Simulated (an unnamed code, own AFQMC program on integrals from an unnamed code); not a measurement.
**AlCCl (triplet): quantum Monte Carlo beside coupled cluster at angle Al1–C2–Cl3 = 122.1°, cc-pVDZ**

Aim: compute AlCCl (triplet) with auxiliary-field quantum Monte Carlo on the same integrals as coupled cluster, and set the energies side by side.

The runs use the unnamed code, Gaussian basis, and an in-house AFQMC program on its integrals; all values are calculated; cc-pVDZ, frozen cores.

To be run: PBE (unrestricted); r2SCAN (unrestricted); PBE0 (unrestricted); B3LYP (unrestricted); wB97M-V (unrestricted); B2PLYP (unrestricted); CCSD(T) on UHF; CCSDT(Q) on UHF; Phaseless AFQMC, CISD trial on UHF; Phaseless AFQMC, single-determinant trial on UHF; Free-projection AFQMC, CISD trial on UHF.

## Step 1: The geometry

The geometry derives from a PBE0/def2-TZVP stationary point (not a proven minimum). One angle is set to the value named; bond lengths are kept.

3 atoms, charge 0, spin multiplicity 3.

Atoms are counted from 1 here; the program's logs count them from 0.

Bond lengths: Al1–C2 1.945 Å, C2–Cl3 1.645 Å. Angles: Al1–C2–Cl3 122.1°.

## Step 2: PBE (unrestricted)

File in.yaml:

```yaml
crystal:
  periodic: [false, false, false]
  atoms:
    - {symbol: Al, position_ang: [0.220991, 0.000000, 1.770853]}
    - {symbol: C, position_ang: [-0.720537, 0.000000, 0.068789]}
    - {symbol: Cl, position_ang: [0.075917, 0.000000, -1.371013]}
basis:
  gaussian: {orbitals: cc-pVDZ}
magnetization: {spin_polarized: true, initial_magnetization: 2}
hamiltonian: {xc: {name: PBE}}
output: {orbitals: {seedname: orbitals}}
```

On the command line:

```console
> dft run in.yaml --threads 1 --pin off --events-out ev --progress --plain --max-ram 1382MiB
```

Output:

```text
Functional definition: PBE
  name "PBE"
  cite "Perdew, Burke & Ernzerhof, Phys. Rev. Lett. 77, 3865 (1996) doi:10.1103/PhysRevLett.77.3865"
  parent pbe
  parameter kappa = 0.804
  parameter beta = 0.06672455060314922
  exchange = pbe_x(kappa = kappa, mu = beta*pi^2/3)
  correlation = pbe_c(beta = beta)
511 factors; integrals over basis functions are off by at most 1.2e-3 eV
mean field evaluation 1: about -20133.2993 eV, gradient 4.0e1 eV
mean field evaluation 2: about -20077.7242 eV, gradient 7.7e1 eV
mean field evaluation 4: about -20132.6473 eV, gradient 3.2e1 eV
mean field evaluation 8: about -20142.8203 eV, gradient 2.6e-1 eV
mean field evaluation 16: about -20142.8209 eV, gradient 6.2e-4 eV
mean field -20142.82092905 eV, -740.2350158480 hartree, gradient 5.5e-5 eV, S^2 2.021394; 0 other end points of the search recorded, 0 dependent functions left out
reference -20142.82095976 eV, -740.2350169768 hartree; 19, 17 occupied and 31, 33 virtual orbitals, 511 factors
Total energy: -20142.82095976 eV, -740.2350169768 hartree
```

Run time: 0.63 s. Hardware: 1 thread of AMD EPYC 9R45 (Zen 5), shared host.

From the report: ⟨S²⟩ of the determinant 2.021 (pure triplet: 2.00).

## Step 3: r2SCAN (unrestricted)

Edit in.yaml of step 2 so:

```diff
@@ -9,3 +9,2 @@
 magnetization: {spin_polarized: true, initial_magnetization: 2}
-hamiltonian: {xc: {name: PBE}}
-output: {orbitals: {seedname: orbitals}}
+hamiltonian: {xc: {name: r2SCAN}}
```

The command is unchanged.

Output:

```text
Functional definition: r2SCAN
  name "r2SCAN"
  cite "Furness, Kaplan, Ning, Perdew & Sun, J. Phys. Chem. Lett. 11, 8208 (2020) doi:10.1021/acs.jpclett.0c02405"
  cite "Furness, Kaplan, Ning, Perdew & Sun, J. Phys. Chem. Lett. 11, 9248 (2020) doi:10.1021/acs.jpclett.0c03077"
  parent r2scan
  parameter k0 = 0.174
  parameter k1 = 0.065
  parameter a1 = 4.9479
  exchange = r2scan_x(k0 = k0, k1 = k1, a1 = a1)
  correlation = r2scan_c
511 factors; integrals over basis functions are off by at most 1.2e-3 eV
mean field evaluation 1: about -20143.4030 eV, gradient 3.5e1 eV
mean field evaluation 2: about -20101.5772 eV, gradient 6.8e1 eV
mean field evaluation 4: about -20146.9612 eV, gradient 2.0e1 eV
mean field evaluation 8: about -20150.7485 eV, gradient 2.1e-1 eV
mean field evaluation 16: about -20150.7471 eV, gradient 2.7e-3 eV
mean field -20150.74707706 eV, -740.5262964152 hartree, gradient 7.5e-5 eV, S^2 2.059882; 2 other end points of the search recorded, 0 dependent functions left out
reference -20150.74708800 eV, -740.5262968172 hartree; 19, 17 occupied and 31, 33 virtual orbitals, 511 factors
Total energy: -20150.74708800 eV, -740.5262968172 hartree
```

It took 1.5 s on 1 thread of AMD EPYC 9R45 (Zen 5), shared host.

From the report: ⟨S²⟩ of the determinant 2.060 (pure triplet: 2.00).

## Step 4: PBE0 (unrestricted)

Edit in.yaml of step 3 so:

```diff
@@ -9,2 +9,3 @@
 magnetization: {spin_polarized: true, initial_magnetization: 2}
-hamiltonian: {xc: {name: r2SCAN}}
+hamiltonian: {xc: {name: PBE0}}
+output: {orbitals: {seedname: orbitals}}
```

The command is unchanged.

Output:

```text
Functional definition: PBE0
  name "PBE0"
  cite "Adamo & Barone, J. Chem. Phys. 110, 6158 (1999) doi:10.1063/1.478522"
  cite "Perdew, Burke & Ernzerhof, Phys. Rev. Lett. 77, 3865 (1996) doi:10.1103/PhysRevLett.77.3865"
  parent pbe
  parameter a = 0.25
  parameter kappa = 0.804
  parameter beta = 0.06672455060314922
  exchange = (1 - a)*pbe_x(kappa = kappa, mu = beta*pi^2/3) + a*exact_x
  correlation = pbe_c(beta = beta)
511 factors; integrals over basis functions are off by at most 1.2e-3 eV
mean field evaluation 1: about -20139.9008 eV, gradient 2.7e1 eV
mean field evaluation 2: about -20119.4109 eV, gradient 5.4e1 eV
mean field evaluation 4: about -20144.1469 eV, gradient 4.8e0 eV
mean field evaluation 8: about -20144.4539 eV, gradient 2.4e-1 eV
mean field evaluation 16: about -20144.4547 eV, gradient 2.4e-3 eV
mean field -20144.45467009 eV, -740.2950547239 hartree, gradient 8.0e-5 eV, S^2 2.036739; 2 other end points of the search recorded, 0 dependent functions left out
reference -20144.45469286 eV, -740.2950555608 hartree; 19, 17 occupied and 31, 33 virtual orbitals, 511 factors
Total energy: -20144.45469286 eV, -740.2950555608 hartree
```

Run time: 0.93 s. Hardware: 1 thread of AMD EPYC 9R45 (Zen 5), shared host.

From the report: ⟨S²⟩ of the determinant 2.037 (pure triplet: 2.00).

## Step 5: B3LYP (unrestricted)

Edit in.yaml of step 4 so:

```diff
@@ -9,3 +9,2 @@
 magnetization: {spin_polarized: true, initial_magnetization: 2}
-hamiltonian: {xc: {name: PBE0}}
-output: {orbitals: {seedname: orbitals}}
+hamiltonian: {xc: {name: B3LYP}}
```

The command is unchanged.

Output, shortened:

```text
Functional definition: B3LYP
  name "B3LYP"
  cite "Stephens, Devlin, Chabalowski & Frisch, J. Phys. Chem. 98, 11623 (1994) doi:10.1021/j100096a001"
  cite "Becke, Phys. Rev. A 38, 3098 (1988) doi:10.1103/PhysRevA.38.3098"
  cite "Lee, Yang & Parr, Phys. Rev. B 37, 785 (1988) doi:10.1103/PhysRevB.37.785"
  cite "Vosko, Wilk & Nusair, Can. J. Phys. 58, 1200 (1980) doi:10.1139/p80-159"
[...]
511 factors; integrals over basis functions are off by at most 1.2e-3 eV
[...]
mean field -20153.84694513 eV, -740.6402144655 hartree, gradient 6.2e-5 eV, S^2 2.022219; 0 other end points of the search recorded, 0 dependent functions left out
reference -20153.84714537 eV, -740.6402218240 hartree; 19, 17 occupied and 31, 33 virtual orbitals, 511 factors
Total energy: -20153.84714537 eV, -740.6402218240 hartree
```

Run time: 0.78 s. Hardware: 1 thread of AMD EPYC 9R45 (Zen 5), shared host.

From the report: ⟨S²⟩ of the determinant 2.022 (pure triplet: 2.00).

## Step 6: wB97M-V (unrestricted)

Edit in.yaml of step 5 so:

```diff
@@ -9,2 +9,3 @@
 magnetization: {spin_polarized: true, initial_magnetization: 2}
-hamiltonian: {xc: {name: B3LYP}}
+hamiltonian: {xc: {name: wB97M-V}}
+output: {orbitals: {seedname: orbitals}}
```

Launched as before.

Output, shortened:

```text
Functional definition: wB97M-V
  name "wB97M-V"
  cite "Mardirossian & Head-Gordon, J. Chem. Phys. 144, 214110 (2016) doi:10.1063/1.4952647"
  cite "Becke, J. Chem. Phys. 107, 8554 (1997) doi:10.1063/1.475007"
  cite "Vydrov & Van Voorhis, J. Chem. Phys. 133, 244103 (2010) doi:10.1063/1.3521275"
  # Of w^i u^j: cxij and so on, Table III.
[...]
  gx(w, u) = 1 - cx + cx01*u + cx10*w
  gss(w, u) = css00 + css04*u^4 + css10*w + css20*w^2 + css43*w^4*u^3
  gos(w, u) = cos00 + cos10*w + (cos20 + cos21*u)*w^2 + (cos60 + cos61*u)*w^6
[...]
      + integral(e_c_pw_mod_opposite_spin*gos(b97_w_opposite, b97_u_opposite)) + vv10(b, c)
511 factors; integrals over basis functions are off by at most 1.2e-3 eV
144 factors; integrals over basis functions are off by at most 1.8e-5 eV
[...]
mean field -20151.61219846 eV, -740.5580890399 hartree, gradient 7.4e-5 eV, S^2 2.011332; 0 other end points of the search recorded, 0 dependent functions left out
reference -20151.61223117 eV, -740.5580902421 hartree; 19, 17 occupied and 31, 33 virtual orbitals, 511 factors
Total energy: -20151.61223117 eV, -740.5580902421 hartree
```

Wall time 3 s (1 thread of AMD EPYC 9R45 (Zen 5), shared host).

From the report: ⟨S²⟩ of the determinant 2.011 (pure triplet: 2.00).

## Step 7: B2PLYP (unrestricted)

Edit in.yaml of step 6 so:

```diff
@@ -9,3 +9,3 @@
 magnetization: {spin_polarized: true, initial_magnetization: 2}
-hamiltonian: {xc: {name: wB97M-V}}
-output: {orbitals: {seedname: orbitals}}
+hamiltonian: {xc: {name: B2PLYP}}
+correlation: {electrons: outside_noble_gas}
```

Same command.

Output, shortened:

```text
Functional definition: B2PLYP
  name "B2PLYP"
  cite "Grimme, J. Chem. Phys. 124, 034108 (2006) doi:10.1063/1.2148954"
  cite "Becke, Phys. Rev. A 38, 3098 (1988) doi:10.1103/PhysRevA.38.3098"
  cite "Lee, Yang & Parr, Phys. Rev. B 37, 785 (1988) doi:10.1103/PhysRevB.37.785"
[...]
511 factors; integrals over basis functions are off by at most 1.2e-3 eV
[...]
mean field -20142.10012192 eV, -740.2085266749 hartree, gradient 1.7e-6 eV, S^2 2.048711; 4 other end points of the search recorded, 0 dependent functions left out
11 core orbitals not correlated: weight in the atoms' cores, before any rotation towards them, 1.000 or more for the frozen orbitals, at most 0.000 for the correlated occupied ones
reference -20142.10024764 eV, -740.2085312950 hartree; 8, 6 occupied and 31, 33 virtual orbitals, 511 factors
second order -9.18921190 eV of doubles, -0.00000000 eV of singles
Total energy: -20144.58133486 eV, -740.2997095683 hartree
```

Wall time 1.4 s (1 thread of AMD EPYC 9R45 (Zen 5), shared host).

From the report: ⟨S²⟩ of the determinant 2.049 (pure triplet: 2.00).

## Step 8: CCSD(T) on UHF

Edit in.yaml of step 7 so:

```diff
@@ -9,3 +9,2 @@
 magnetization: {spin_polarized: true, initial_magnetization: 2}
-hamiltonian: {xc: {name: B2PLYP}}
-correlation: {electrons: outside_noble_gas}
+correlation: {method: ccsd_t, electrons: outside_noble_gas, hamiltonian_folder: ham}
```

The command is unchanged.

Output, shortened:

```text
Functional definition: HF
  name "HF"
  cite "Fock, Z. Phys. 61, 126 (1930) doi:10.1007/BF01340294"
  parent pbe
[...]
511 factors; integrals over basis functions are off by at most 1.2e-3 eV
[...]
mean field -20114.42720326 eV, -739.1915656714 hartree, gradient 2.7e-6 eV, S^2 2.205140; 14 other end points of the search recorded, 0 dependent functions left out
determinant -20114.42720326 eV, -739.1915656714 hartree, with singles and doubles -20122.58044964 eV, -739.4911919495 hartree
determinant -20112.03200720 eV, -739.1035438397 hartree, with singles and doubles -20120.25191991 eV, -739.4056200599 hartree
determinant -20111.75147596 eV, -739.0932345066 hartree, with singles and doubles -20119.37143006 eV, -739.3732626548 hartree
determinant -20111.73439221 eV, -739.0926066907 hartree, with singles and doubles -20119.80725648 eV, -739.3892789806 hartree
determinant -20111.58325364 eV, -739.0870524504 hartree, with singles and doubles -20120.30578354 eV, -739.4075995120 hartree
determinant -20111.55408971 eV, -739.0859806959 hartree, with singles and doubles -20119.77042219 eV, -739.3879253454 hartree
determinant -20111.20944720 eV, -739.0733153171 hartree, with singles and doubles -20119.46884964 eV, -739.3768427584 hartree
determinant -20111.13834878 eV, -739.0707024986 hartree, with singles and doubles -20119.47960740 eV, -739.3772380990 hartree
11 core orbitals not correlated: weight in the atoms' cores, before any rotation towards them, 1.000 or more for the frozen orbitals, at most 0.000 for the correlated occupied ones
reference -20114.42720326 eV, -739.1915656714 hartree; 8, 6 occupied and 31, 33 virtual orbitals, 511 factors
second order -7.02879870 eV of doubles, -0.00000000 eV of singles
cycle   1  -8.15558591 eV  change   -2.3e-3 eV  update   3.3e-3
[...]
cycle  10  -8.15860824 eV  change    5.3e-6 eV  update   1.3e-5
perturbative correction -0.26091073 eV, -0.0095882924 hartree
Total energy: -20122.84672223 eV, -739.5009772867 hartree
```

Wall time 3.3 s (1 thread of AMD EPYC 9R45 (Zen 5), shared host).

From the report: ⟨S²⟩ of the determinant 2.205 (pure triplet: 2.00); correlation -8.4195 eV; T1 0.045; largest double amplitude 0.09.

This run also writes the integrals to the folder ham.

(Continued in part 2 of 2.)
